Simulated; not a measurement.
Chalcopyrite AgAlSe₂, treated with revPBE (PAW).

Run with plane-wave cutoff 520 eV, 8×8×8 k mesh, Fermi–Dirac smearing 0.01 eV, no spin polarisation, scalar-relativistic PAW data made under PBE.

Shape and atoms are relaxed at each volume.

The direct gap at Γ against volume; x = 100 ln(V/25.994 Å³). One gap is withheld.

| V (Å³/atom) | x | gap (eV) |
|---|---|---|
| 24.954 | -4.08 | ? |
| 25.474 | -2.02 | 1.216 |
| 25.994 | 0.00 | 1.164 |
| 26.514 | 1.98 | 1.117 |
| 27.034 | 3.92 | 1.071 |

Q: Fit a straight line to the rows shown, give the volume deformation potential and predict the withheld gap.

A: Means of the 4 rows: x̄ = 0.970, ȳ = 1.1420 eV. Σ(x − x̄)(y − ȳ) = -0.4773 and Σ(x − x̄)² = 19.604, so the slope is -0.0243 eV per unit of x, and dE_g/d ln V = -2.4 eV. At x = -4.08: 1.1420 + (-0.0243) × (-4.08 − (0.970)) = 1.265 eV. The run gives 1.272 eV, 0.007 eV above the line, as the curve bends the same way over all rows.

Measured, for comparison: band gap 2.55 eV (temperature not stated, not corrected to a static lattice, direct or pseudo-direct at Γ; as tabulated in Ghosh et al. (2024), arXiv:2401.16805).

Spin–orbit coupling is not included.

Note: the volume lies 9 % above that of the published cell; the bulk modulus comes from volumes at which shape and atoms were relaxed.

The program is an electronic-structure code.
